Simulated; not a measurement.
# C₅H₆: a spread of methods and bases, part 2 of 2

Gaussian basis; the settings change from run to run. Earlier steps stand in the parts before.

## (7) PBE/ANO-RCC-VTZP

Options: atoms shaken by 0.15 Å, a grid of angular degree 11, D3(BJ) dispersion, the search for lower states set to full.

in.yaml reads:

```yaml
crystal:
  periodic: [false, false, false]
  atoms:
    - {symbol: C, position_ang: [-1.915733, 0.088518, 0.133993]}
    - {symbol: C, position_ang: [-0.258284, 0.233145, 0.203851]}
    - {symbol: C, position_ang: [0.605602, -0.154981, 0.860374]}
    - {symbol: C, position_ang: [1.874038, 0.056168, -0.332201]}
    - {symbol: C, position_ang: [0.880438, 0.321231, -1.098208]}
    - {symbol: H, position_ang: [-1.963650, 0.932843, -0.047731]}
    - {symbol: H, position_ang: [-2.197659, -0.364197, 1.072453]}
    - {symbol: H, position_ang: [-2.119622, -0.502996, -0.617194]}
    - {symbol: H, position_ang: [0.810885, -0.443340, 2.343968]}
    - {symbol: H, position_ang: [2.849818, 0.103590, -0.368770]}
    - {symbol: H, position_ang: [0.730605, 0.491290, -2.016483]}
basis:
  gaussian: {orbitals: ANO-RCC-VTZP, final_grid: {core_spheres: 5, valence_spheres: 4, degree: 11}}
hamiltonian: {xc: {name: PBE}, dispersion: d3bj}
scf: {lower_state_search: full}
```

Command:

```sh
$ dft run in.yaml --threads 2 --pin off --events-out ev --progress --plain --max-ram 4352MiB
```

What it wrote:

```text
Functional definition: PBE
  name "PBE"
  cite "Perdew, Burke & Ernzerhof, Phys. Rev. Lett. 77, 3865 (1996) doi:10.1103/PhysRevLett.77.3865"
  parent pbe
  parameter kappa = 0.804
  parameter beta = 0.06672455060314922
  exchange = pbe_x(kappa = kappa, mu = beta*pi^2/3)
  correlation = pbe_c(beta = beta)
1393 factors; their error is unknown
mean field evaluation 1: about -5252.7847 eV, gradient 8.3e1 eV
mean field evaluation 2: about -5223.3333 eV, gradient 1.3e2 eV
mean field evaluation 4: about -5268.3966 eV, gradient 2.1e1 eV
mean field evaluation 8: about -5269.4607 eV, gradient 3.7e-1 eV
mean field evaluation 16: about -5269.4027 eV, gradient 1.7e-2 eV
mean field -5269.40273040 eV, -193.6469786126 hartree, gradient 1.5e-5 eV, S^2 0.000000; 0 other end points of the search recorded, 0 dependent functions left out
reference -5269.40279292 eV, -193.6469809102 hartree; 18, 18 occupied and 216, 216 virtual orbitals, 1393 factors
Total energy: -5269.62586325 eV, -193.6551785937 hartree
Relativity: scalar
```

It took 4.8 s on 2 threads of Arm Neoverse V1, shared host; peak memory 0.37 GiB.

## (8) r2SCAN50/def2-mTZVPP

Options: multiplicity 3, restricted open-shell orbitals, coordinates scaled by 1.25, D4 dispersion.

in.yaml reads:

```yaml
crystal:
  periodic: [false, false, false]
  atoms:
    - {symbol: C, position_ang: [-2.074419, 0.123276, 0.146374]}
    - {symbol: C, position_ang: [-0.242870, -0.009872, 0.123287]}
    - {symbol: C, position_ang: [0.976823, -0.297659, 1.219028]}
    - {symbol: C, position_ang: [2.297568, -0.140389, -0.205223]}
    - {symbol: C, position_ang: [1.094617, 0.148294, -1.312590]}
    - {symbol: H, position_ang: [-2.481476, 1.353555, -0.299230]}
    - {symbol: H, position_ang: [-2.567110, -0.068506, 1.404174]}
    - {symbol: H, position_ang: [-2.643110, -0.800303, -0.691086]}
    - {symbol: H, position_ang: [1.025591, -0.539907, 2.547916]}
    - {symbol: H, position_ang: [3.645267, -0.230217, -0.264878]}
    - {symbol: H, position_ang: [1.050867, 0.390227, -2.641772]}
basis:
  gaussian: {orbitals: def2-mTZVPP}
magnetization: {spin_polarized: false, initial_magnetization: 2}
hamiltonian: {xc: {name: r2SCAN50}, dispersion: d4}
```

Launched as before.

What it wrote (excerpt; [...] marks lines left out):

```text
Functional definition: r2SCAN50
  name "r2SCAN50"
  cite "Bursch, Neugebauer, Ehlert & Grimme, J. Chem. Phys. 156, 134105 (2022) doi:10.1063/5.0086040"
  cite "Furness, Kaplan, Ning, Perdew & Sun, J. Phys. Chem. Lett. 11, 8208 (2020) doi:10.1021/acs.jpclett.0c02405"
  cite "Furness, Kaplan, Ning, Perdew & Sun, J. Phys. Chem. Lett. 11, 9248 (2020) doi:10.1021/acs.jpclett.0c03077"
  parent r2scan
[...]
1473 factors; their error is unknown
[...]
mean field -5261.93144858 eV, -193.3724140700 hartree, gradient 1.8e-5 eV, S^2 2.000000; 0 other end points of the search recorded, 0 dependent functions left out
reference -5261.93145542 eV, -193.3724143216 hartree; 19, 17 occupied and 106, 108 virtual orbitals, 1473 factors
Total energy: -5261.99605978 eV, -193.3747884878 hartree
```

Run time: 9 s. Hardware: 2 threads of Arm Neoverse V1, shared host; peak memory 0.41 GiB.

## (9) PBE/def2-mTZVP

Set apart from the defaults: D4 dispersion, high accuracy.

in.yaml reads:

```yaml
crystal:
  periodic: [false, false, false]
  atoms:
    - {symbol: C, position_ang: [-1.659536, 0.098621, 0.117099]}
    - {symbol: C, position_ang: [-0.194296, -0.007898, 0.098630]}
    - {symbol: C, position_ang: [0.781459, -0.238127, 0.975222]}
    - {symbol: C, position_ang: [1.838055, -0.112312, -0.164179]}
    - {symbol: C, position_ang: [0.875694, 0.118635, -1.050072]}
    - {symbol: H, position_ang: [-1.985181, 1.082844, -0.239384]}
    - {symbol: H, position_ang: [-2.053688, -0.054805, 1.123339]}
    - {symbol: H, position_ang: [-2.114488, -0.640242, -0.552869]}
    - {symbol: H, position_ang: [0.820473, -0.431926, 2.038333]}
    - {symbol: H, position_ang: [2.916214, -0.184174, -0.211902]}
    - {symbol: H, position_ang: [0.840694, 0.312182, -2.113418]}
basis:
  gaussian: {orbitals: def2-mTZVP}
hamiltonian: {xc: {name: PBE}, dispersion: d4}
accuracy: high
```

The command is unchanged.

What it wrote:

```text
Functional definition: PBE
  name "PBE"
  cite "Perdew, Burke & Ernzerhof, Phys. Rev. Lett. 77, 3865 (1996) doi:10.1103/PhysRevLett.77.3865"
  parent pbe
  parameter kappa = 0.804
  parameter beta = 0.06672455060314922
  exchange = pbe_x(kappa = kappa, mu = beta*pi^2/3)
  correlation = pbe_c(beta = beta)
2446 factors; integrals over basis functions are off by at most 3.7e-9 eV
mean field evaluation 1: about -5259.3178 eV, gradient 7.5e1 eV
mean field evaluation 2: about -5238.7766 eV, gradient 1.1e2 eV
mean field evaluation 4: about -5272.3872 eV, gradient 1.9e1 eV
mean field evaluation 8: about -5273.3263 eV, gradient 1.4e-1 eV
mean field evaluation 16: about -5273.3209 eV, gradient 3.3e-5 eV
mean field -5273.32093697 eV, -193.7909700483 hartree, gradient 9.0e-8 eV, S^2 0.000000; 0 other end points of the search recorded, 0 dependent functions left out
reference -5273.32094096 eV, -193.7909701949 hartree; 18, 18 occupied and 95, 95 virtual orbitals, 2446 factors
Total energy: -5273.52675479 eV, -193.7985337138 hartree
```

Wall time 5.5 s (2 threads of Arm Neoverse V1, shared host); peak memory 0.33 GiB.

## (10) rPW86-PBE/def2-mTZVPP

This run has rVV10 dispersion.

in.yaml: that of step 9 with these lines changed.

```diff
@@ -15,4 +15,4 @@
 basis:
-  gaussian: {orbitals: def2-mTZVP}
-hamiltonian: {xc: {name: PBE}, dispersion: d4}
-accuracy: high
+  gaussian: {orbitals: def2-mTZVPP}
+hamiltonian: {xc: {name: rPW86-PBE}, dispersion: rvv10}
+output: {forces: true}
```

Launched as before.

What it wrote (excerpt; [...] marks lines left out):

```text
Functional definition: rPW86-PBE+rVV10
  name "rPW86-PBE+rVV10"
  cite "Murray, Lee & Langreth, J. Chem. Theory Comput. 5, 2754 (2009) doi:10.1021/ct900365q"
  cite "Perdew, Burke & Ernzerhof, Phys. Rev. Lett. 77, 3865 (1996) doi:10.1103/PhysRevLett.77.3865"
  cite "Vydrov & Van Voorhis, J. Chem. Phys. 133, 244103 (2010) doi:10.1063/1.3521275"
  cite "Sabatini, Gorni & de Gironcoli, Phys. Rev. B 87, 041108(R) (2013) doi:10.1103/PhysRevB.87.041108"
  parent "pbe"
[...]
1268 factors; their error is unknown
[...]
mean field -5289.46513755 eV, -194.3842584767 hartree, gradient 3.9e-5 eV, S^2 0.000000; 0 other end points of the search recorded, 0 dependent functions left out
[...]
reference -5289.46523550 eV, -194.3842620763 hartree; 18, 18 occupied and 107, 107 virtual orbitals, 1268 factors
Total energy: -5289.46523550 eV, -194.3842620763 hartree
[...]
Atom 1 at    -0.194296    -0.007898     0.098630 Å, force    -0.418842     0.052367    -0.113739 eV/Å
Atom 2 at     0.781459    -0.238127     0.975222 Å, force     0.212473    -0.115971     0.552860 eV/Å
Atom 3 at     1.838055    -0.112312    -0.164179 Å, force     0.543953    -0.067228     0.149499 eV/Å
Atom 4 at     0.875694     0.118635    -1.050072 Å, force    -0.170889     0.116664    -0.578382 eV/Å
Atom 5 at    -1.985181     1.082844    -0.239384 Å, force    -0.085417     0.176708    -0.069424 eV/Å
Atom 6 at    -2.053688    -0.054805     1.123339 Å, force    -0.089936    -0.026177     0.182757 eV/Å
Atom 7 at    -2.114488    -0.640242    -0.552869 Å, force    -0.108214    -0.127436    -0.124236 eV/Å
Atom 8 at     0.820473    -0.431926     2.038333 Å, force     0.013333    -0.031266     0.168545 eV/Å
Atom 9 at     2.916214    -0.184174    -0.211902 Å, force     0.172114    -0.013173     0.001409 eV/Å
Atom 10 at     0.840694     0.312182    -2.113418 Å, force    -0.012016     0.031623    -0.170464 eV/Å
Dipole moment:    -0.119319     0.011697    -0.014770 e Å
```

Run time: 8 s. Hardware: 2 threads of Arm Neoverse V1, shared host.

Largest force 0.614 eV/Å, dipole 0.58 D.

## (11) The runs in one table

| level | charge | multiplicity | geometry | functions | energy (eV) | time |
| --- | --- | --- | --- | --- | --- | --- |
| RPBE/6-31G | 0 | 3 | relaxed | 57 | -5277.754 | 1.9 s |
| PBEsol/6-31G | 0 | 1 | relaxed | 57 | -5247.668 | 0.9 s |
| SPW92/6-31++G** | 0 | 1 | relaxed, point charge | 131 | -5229.834 | 1.8 s |
| revPBE/6-31G | 0 | 1 | relaxed | 57 | -5276.372 | 2.9 s |
| PBE/def2-TZVP | 0 | 1 | relaxed | 191 | -5274.023 | 3.2 s |
| PBE/ANO-RCC-VTZP | 0 | 1 | shaken | 234 | -5269.626 | 4.8 s |
| r2SCAN50/def2-mTZVPP | 0 | 3 | scaled | 125 | -5261.996 | 9 s |
| PBE/def2-mTZVP | 0 | 1 | relaxed | 113 | -5273.527 | 5.5 s |
| rPW86-PBE/def2-mTZVPP | 0 | 1 | relaxed | 125 | -5289.465 | 8 s |

## (12) Outcome

The summary covers parts 1 to 2.

| quantity | value |
| --- | --- |
| runs | 9 |
| quickest | PBEsol/6-31G, 0.9 s |
| slowest | r2SCAN50/def2-mTZVPP, 9 s |
| spread of total energies, same state and geometry | 41.8 eV |
| dipole, same state and geometry | 0.52 to 0.58 D |

What this shows: r2SCAN50/def2-mTZVPP took 10 times as long as PBEsol/6-31G. The jobs differ in tasks and options as well as level. The totals spread over 42 eV; they can't be compared across methods or bases. At the PBE0-D4/def2-TZVP geometry and in the same state, runs without warnings or point charges leave forces up to 1.62 eV/Å (revPBE/6-31G). At that geometry and state the dipole changes by 12 % between the lowest and highest value.
